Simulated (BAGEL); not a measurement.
# HF/3-21G (density fitting with cc-pvqz-jkfit) run of C4H4 (SMILES C#CC=C)

What is the vertical ionisation energy of C4H4 at HF/3-21G (density fitting with cc-pvqz-jkfit)? 

Program for the calculation: BAGEL 1.2.2.

1 further run of the same task is left out (set aside as unsound or not needed).

**The experiment to reproduce.**

From NIST CCCBDB, for the gas: dipole moment 0.22 D.

The runs below are set against these values where they give the same quantity.

## Step 1: Starting point

C4H4: 8 atoms, total charge 0, spin state singlet. As SMILES, `C#CC=C`. The shape is that of a PBE0-D4/def2-TZVP optimisation.

Bond lengths: C1–C2 1.203 Å, C2–C3 1.418 Å, C3–C4 1.332 Å, C1–H5 1.064 Å, C3–H6 1.087 Å, C4–H7 1.083 Å, C4–H8 1.083 Å. Angles: C1–C2–C3 178.4°, C2–C3–C4 124.2°, C2–C1–H5 179.5°, C2–C3–H6 116.0°, C4–C3–H6 119.8°, C3–C4–H7 120.7°, C3–C4–H8 121.4°, H7–C4–H8 117.8°.

## Step 2: A single-point energy at HF/3-21G (density fitting with cc-pvqz-jkfit)

The input, calc.json:

```json
{ "bagel": [

{
  "title": "molecule",
  "basis": "3-21g",
  "df_basis": "cc-pvqz-jkfit",
  "angstrom": "true",
  "geometry": [
    { "atom": "C", "xyz": [      -1.091410,       1.580200,      -0.894340 ] },
    { "atom": "C", "xyz": [      -0.344360,       0.836000,      -0.315100 ] },
    { "atom": "C", "xyz": [       0.557310,      -0.009980,       0.378930 ] },
    { "atom": "C", "xyz": [       0.447630,      -1.336260,       0.433930 ] },
    { "atom": "H", "xyz": [      -1.757270,       2.231190,      -1.409380 ] },
    { "atom": "H", "xyz": [       1.379720,       0.485740,       0.888310 ] },
    { "atom": "H", "xyz": [       1.169620,      -1.929270,       0.981270 ] },
    { "atom": "H", "xyz": [      -0.361240,      -1.857610,      -0.063610 ] }
  ]
},

{ "title": "hf" },

{ "title": "print", "file": "orbitals.molden", "orbitals": "true" }

]}
```

The run is started by

```sh
$ BAGEL_NUM_THREADS=1 BAGEL calc.json > calc.out
```

What it wrote:

```text
* using 1 threads per process

  ===============================================================
  ===============================================================

  *** Geometry ***

  { "atom" : "C", "xyz" : [     -2.062466,      2.986145,     -1.690058 ] },
  { "atom" : "C", "xyz" : [     -0.650746,      1.579811,     -0.595453 ] },
  { "atom" : "C", "xyz" : [      1.053163,     -0.018859,      0.716074 ] },
  { "atom" : "C", "xyz" : [      0.845898,     -2.525165,      0.820009 ] },
  { "atom" : "H", "xyz" : [     -3.320759,      4.216338,     -2.663342 ] },
  { "atom" : "H", "xyz" : [      2.607293,      0.917916,      1.678663 ] },
  { "atom" : "H", "xyz" : [      2.210261,     -3.645792,      1.854332 ] },
  { "atom" : "H", "xyz" : [     -0.682645,     -3.510374,     -0.120205 ] },

  Number of auxiliary basis functions:      628

  Since a DF basis is specified, we compute 2- and 3-index integrals:
    o Being stored without compression. Storage requirement is 0.010 GB

  Number of basis functions:       44
  Number of electrons      :       28

    * METHOD: MOLECULE                             0.31

  *** RHF ***

  === Nuclear Repulsion ===
    90.4501757952

      * DIIS with orbital gradients will be used.

  === RHF iteration (3-21g) ===
      0       -152.78984732          0.01796643           0.03
      1       -152.85070074          0.00430047           0.03
      2       -152.85469379          0.00127718           0.03
      3       -152.85502350          0.00034527           0.03
      4       -152.85504151          0.00008315           0.03
      5       -152.85504380          0.00003748           0.03
      6       -152.85504426          0.00002214           0.03
      7       -152.85504452          0.00001000           0.03
      8       -152.85504462          0.00000242           0.03
      9       -152.85504462          0.00000090           0.03
     10       -152.85504462          0.00000042           0.03
     11       -152.85504462          0.00000017           0.03
     12       -152.85504462          0.00000007           0.03
     13       -152.85504462          0.00000003           0.03
     14       -152.85504462          0.00000001           0.03
     15       -152.85504462          0.00000000           0.03
    * SCF iteration converged.

    * Permanent dipole moment:
           (   -0.073495,     0.157790,    -0.065267) a.u.

    * METHOD: HF                                   0.53

    * METHOD: PRINT                                0.01

  ===============================================================
```

Run time: 0.97 s. Hardware: 1 thread of Arm Neoverse V1, shared host; peak memory 0.084 GiB.

## Step 3: The doublet cation at the same level

The input, hf.json:

```json
{ "bagel" : [

{
  "title" : "molecule",
  "basis" : "3-21g",
  "df_basis" : "cc-pvqz-jkfit",
  "angstrom" : true,
  "geometry" : [
    { "atom" : "C", "xyz" : [   -1.091410,    1.580200,   -0.894340 ] },
    { "atom" : "C", "xyz" : [   -0.344360,    0.836000,   -0.315100 ] },
    { "atom" : "C", "xyz" : [    0.557310,   -0.009980,    0.378930 ] },
    { "atom" : "C", "xyz" : [    0.447630,   -1.336260,    0.433930 ] },
    { "atom" : "H", "xyz" : [   -1.757270,    2.231190,   -1.409380 ] },
    { "atom" : "H", "xyz" : [    1.379720,    0.485740,    0.888310 ] },
    { "atom" : "H", "xyz" : [    1.169620,   -1.929270,    0.981270 ] },
    { "atom" : "H", "xyz" : [   -0.361240,   -1.857610,   -0.063610 ] }
  ]
},
{
  "title" : "uhf",
  "charge" : 1,
  "nopen" : 1
},
{
  "title" : "print",
  "file" : "orbitals.molden",
  "orbitals" : true
}

]}
```

The run is started by

```sh
$ BAGEL_NUM_THREADS=1 BAGEL hf.json > hf.out
```

What it wrote:

```text
* using 1 threads per process

  ===============================================================
  ===============================================================

  *** Geometry ***

  { "atom" : "C", "xyz" : [     -2.062466,      2.986145,     -1.690058 ] },
  { "atom" : "C", "xyz" : [     -0.650746,      1.579811,     -0.595453 ] },
  { "atom" : "C", "xyz" : [      1.053163,     -0.018859,      0.716074 ] },
  { "atom" : "C", "xyz" : [      0.845898,     -2.525165,      0.820009 ] },
  { "atom" : "H", "xyz" : [     -3.320759,      4.216338,     -2.663342 ] },
  { "atom" : "H", "xyz" : [      2.607293,      0.917916,      1.678663 ] },
  { "atom" : "H", "xyz" : [      2.210261,     -3.645792,      1.854332 ] },
  { "atom" : "H", "xyz" : [     -0.682645,     -3.510374,     -0.120205 ] },

  Number of auxiliary basis functions:      628

  Since a DF basis is specified, we compute 2- and 3-index integrals:
    o Being stored without compression. Storage requirement is 0.010 GB

  Number of basis functions:       44
  Number of electrons      :       28

    * METHOD: MOLECULE                             0.32

  *** Open-shell HF ***

  === Nuclear Repulsion ===
    90.4501757952

      * DIIS with orbital gradients will be used.

  === UHF iteration (3-21g) ===
      0       -152.47912289          0.03146185           0.05
      1       -152.54025058          0.00939026           0.05
      2       -152.54627892          0.00402794           0.05
      3       -152.54774821          0.00158224           0.05
      4       -152.54853892          0.00057299           0.05
      5       -152.54880028          0.00041631           0.05
      6       -152.54917327          0.00031707           0.05
      7       -152.54946530          0.00017723           0.05
      8       -152.54961402          0.00007105           0.05
      9       -152.54965510          0.00006398           0.05
     10       -152.54969547          0.00005675           0.05
     11       -152.54977612          0.00004734           0.05
     12       -152.54981709          0.00003096           0.05
     13       -152.54980962          0.00002355           0.05
     14       -152.54981648          0.00001777           0.05
     15       -152.54982209          0.00000728           0.05
     16       -152.54982157          0.00000257           0.05
     17       -152.54982137          0.00000171           0.05
     18       -152.54982153          0.00000182           0.05
     19       -152.54982155          0.00000189           0.05
     20       -152.54982158          0.00000174           0.05
     21       -152.54982167          0.00000172           0.05
     22       -152.54982174          0.00000167           0.05
     23       -152.54982179          0.00000166           0.05
     24       -152.54982190          0.00000163           0.05
     25       -152.54982204          0.00000152           0.05
     26       -152.54982205          0.00000150           0.05
     27       -152.54982188          0.00000147           0.05
     28       -152.54982185          0.00000150           0.05
     29       -152.54982218          0.00000074           0.05
     30       -152.54982216          0.00000033           0.05
     31       -152.54982218          0.00000017           0.05
     32       -152.54982219          0.00000008           0.05
     33       -152.54982219          0.00000005           0.05
     34       -152.54982219          0.00000004           0.05
     35       -152.54982219          0.00000003           0.05
     36       -152.54982219          0.00000002           0.05
     37       -152.54982219          0.00000001           0.05
     38       -152.54982219          0.00000001           0.05
    * SCF iteration converged.

    * S^2 (UHF) is 0.8838

    * Permanent dipole moment:
           (   -0.001209,     0.260780,    -0.026272) a.u.

    * METHOD: UHF                                  2.11

    * METHOD: PRINT                                0.01

  ===============================================================
```

Wall time 2.5 s (1 thread of Arm Neoverse V1, shared host); peak memory 0.084 GiB.

## Step 4: Outcome

Level: HF/3-21G (density fitting with cc-pvqz-jkfit).

| quantity | value |
| --- | --- |
| singlet C4H4: total energy | -152.85504 Eh |
| singlet C4H4: dipole moment | 0.47 D |
| singlet C4H4: HOMO energy | -9.31 eV |
| singlet C4H4: LUMO energy | 3.40 eV |
| singlet C4H4: HOMO–LUMO gap | 12.72 eV |
| doublet cation: total energy | -152.54982 Eh |
| doublet cation: ⟨S²⟩ | 0.884 |
| vertical ionisation energy (to the doublet cation) | 8.306 eV |

What this shows: The vertical ionisation energy comes to 8.31 eV (192 kcal/mol). The negative HOMO energy of the first species, 9.31 eV, lies 1.01 eV above that difference. At HF/3-21G: Experiment gives 0.22 D for the dipole moment (NIST CCCBDB), so the computed value is 0.25 D (115 %) too high. ⟨S²⟩ (doublet cation) is 0.88 where a pure doublet has 0.75: the reference is spin-contaminated.
